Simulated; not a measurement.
Q: K2O (anti-fluorite, Fm-3m) is relaxed with the unnamed program at the HSE06 level (PAW). What lattice parameters of the conventional cell result?

A: a = 6.396 Å.

Q: Is it a metal or does it have a gap at this level?

A: A gap of 3.09 eV, indirect.

Measured, for comparison: a (Å) 6.440 [temperature not stated; as given in Syrotyuk, Shved, Condensed Matter Physics (2015), arXiv:1510.06546] against 6.396. The calculation is for a static lattice.

The cell was relaxed with HSE06 under the symmetry of its start. The hybrid was solved on a coarse mesh, the path and, where they were found, the r²SCAN edge points; its band edges are the extreme levels among these.

Potentials: the later of the program's two PAW sets.
